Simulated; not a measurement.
Results of r²SCAN (PAW) for antifluorite Mg2Si.

Settings: plane-wave cutoff 560 eV, 10×10×10 k mesh, Fermi–Dirac smearing 0.01 eV, scalar-relativistic PAW data made under PBE.

Energies at three volumes about the minimum:

```json
[
 {"V (Å³/atom)": "20.791", "E − E_lowest (meV/atom)": "1.60"},
 {"V (Å³/atom)": "21.215", "E − E_lowest (meV/atom)": "0.00"},
 {"V (Å³/atom)": "21.639", "E − E_lowest (meV/atom)": "1.48"}
]
```

Fit a parabola by hand: where is the minimum, what lattice constant follows, and what is the bulk modulus?

Slopes: (0.00 − 1.60)/(21.215 − 20.791) = -3.774 and (1.48 − 0.00)/(21.639 − 21.215) = 3.491 meV/Å³. Curvature E″ = 2 × (3.491 − (-3.774))/(21.639 − 20.791) = 17.134 meV/Å⁶. From the middle of the first interval, the slope vanishes at V0 = 21.0030 − (-3.774)/17.134 = 21.223 Å³/atom. B = V0 E″ = 21.223 × 17.134 meV/Å³ × 0.1602 GPa per meV/Å³ = 58.3 GPa. With 12 atoms in the cube, a = (12 × 21.223)^(1/3) = 6.339 Å. The full Birch–Murnaghan fit to all volumes gives V0 = 21.216 Å³/atom and B0 = 58.1 GPa.

Measured, for comparison: bulk modulus 55 GPa (temperature not stated, no zero-point or thermal correction, our sources range from 47.0 to 55.0; as tabulated in Råsander and Moram (2015), arXiv:1505.02379). Computed (rounded) less measured: bulk modulus not scored (sources differ). A static lattice is as a rule a little smaller and stiffer than an uncorrected measurement, which can account for part of this.
